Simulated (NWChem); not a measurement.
**TDA-B3LYP/def2-SVP run of CH2F2 (difluoromethane)**

We compute the vertical excitations of CH2F2 (difluoromethane). 

The calculation is run with NWChem 7.3.0.

3 further runs of the same task are left out: 3 set aside as unsound or not needed.

**Measured values to compare with.**

From NIST CCCBDB, for the gas: dipole moment 1.97 D.

How close the calculation comes is told below.

## 1. The molecule

CH2F2 has 5 atoms, charge 0, and is taken as a singlet. As SMILES, `FCF`. The shape is that of a PBE0-D4/def2-TZVP optimisation.

Bond lengths: F1–C2 1.351 Å, C2–F3 1.351 Å, C2–H4 1.093 Å, C2–H5 1.094 Å. Angles: F1–C2–F3 108.6°, F1–C2–H4 108.8°, F1–C2–H5 108.8°, F3–C2–H4 108.8°, F3–C2–H5 108.8°, H4–C2–H5 113.0°.

## 2. The excited states at TDA-B3LYP/def2-SVP

File input.nw:

```
start input
title "CH2F2 excited"
memory 2200 mb

geometry units atomic noautosym nocenter noautoz
  F     -2.02824305     0.36131564     1.31959575
  C      0.01908623    -0.03193637    -0.15552446
  F      2.06074634    -0.33863892     1.34775267
  H     -0.26966392    -1.76292550    -1.24627438
  H      0.31237173     1.63310132    -1.34378425
end

basis spherical bse
  * library def2-SVP
end

dft
  xc b3lyp
  grid fine
  convergence energy 1e-06
  iterations 100
  mulliken
  noprint "final vectors analysis"
end

tddft
  cis
  nroots 4
  notriplet
end

task tddft energy
```

Started as:

```sh
$ nwchem input.nw > input.out
```

Output:

```text
[...]
          Wavefunction type:  closed shell.
          No. of atoms     :     5
          No. of electrons :    26
[...]
          Charge           :     0
          Spin multiplicity:     1
[...]
          AO basis - number of functions:    52
[...]
              XC Information
              --------------
                         B3LYP Method XC Potential
                     Hartree-Fock (Exact) Exchange  0.200
                        Slater Exchange Functional  0.800 local
                    Becke 1988 Exchange Functional  0.720 non-local
              Lee-Yang-Parr Correlation Functional  0.810
                  VWN I RPA Correlation Functional  0.190 local
[...]
 d= 0,ls=0.0,diis     1   -238.7113579204 -3.16D+02  2.07D-02  7.81D-01     0.5
[...]
 d= 0,ls=0.0,diis     7   -238.7972250166 -5.72D-09  6.91D-07  1.09D-09     2.4
         Total DFT energy =     -238.797225016615
      One electron energy =     -484.730753416826
           Coulomb energy =      195.578851250279
    Exchange-Corr. energy =      -27.113533407835
 Nuclear repulsion energy =       77.468210557766
[...]
      Total Density - Mulliken Population Analysis
     ---------------------------------------------
    Atom       Charge   Shell Charges
 -----------   ------   -------------------------------------------------------
    1 F    9     9.24   1.99  1.13  0.78  3.36  1.97  0.01
    2 C    6     5.55   1.99  0.92  0.10  1.96  0.47  0.12
    3 F    9     9.24   1.99  1.13  0.78  3.36  1.97  0.01
    4 H    1     0.99   0.77  0.20  0.02
    5 H    1     0.99   0.77  0.20  0.02
[...]
  Root   1 singlet a              0.370181928 a.u.               10.0732 eV
[...]
     Dipole Oscillator Strength                    0.1532236359
[...]
     Total Oscillator Strength                     0.1532261826
[...]
  Root   2 singlet a              0.400799690 a.u.               10.9063 eV
[...]
  Root   3 singlet a              0.422036232 a.u.               11.4842 eV
[...]
     Dipole Oscillator Strength                    0.0671904754
[...]
     Total Oscillator Strength                     0.0671908111
[...]
  Root   4 singlet a              0.425934777 a.u.               11.5903 eV
[...]
     Dipole Oscillator Strength                    0.0086070772
[...]
     Total Oscillator Strength                     0.0086076293
[...]
```

It took 17 s on 1 thread of Intel Xeon Platinum 8375C at 2.90GHz (Ice Lake), shared host; peak memory 0.11 GiB.

The roots found:

```
excited state  energy (eV)  strength      label
            1       10.073    0.1532  singlet a
            2       10.906    0.0000  singlet a
            3       11.484    0.0672  singlet a
            4       11.590    0.0086  singlet a
```

## 3. Summary of results

Level: TDA-B3LYP/def2-SVP.

| quantity | value |
| --- | --- |
| ground-state or mean-field energy | -238.79723 Eh |
| dipole moment (of the density that the program reports) | 1.82 D |
| lowest singlet excitation energy | 10.07 eV |

The brightest of the 4 transitions from the ground state lies at 10.07 eV (123 nm, f = 0.153). The basis has no diffuse functions, so Rydberg states are missing or pushed up, and the true lowest state may lie lower. The measured dipole moment is 1.97 D (NIST CCCBDB); the computed value is 0.15 D (8 %) too low.
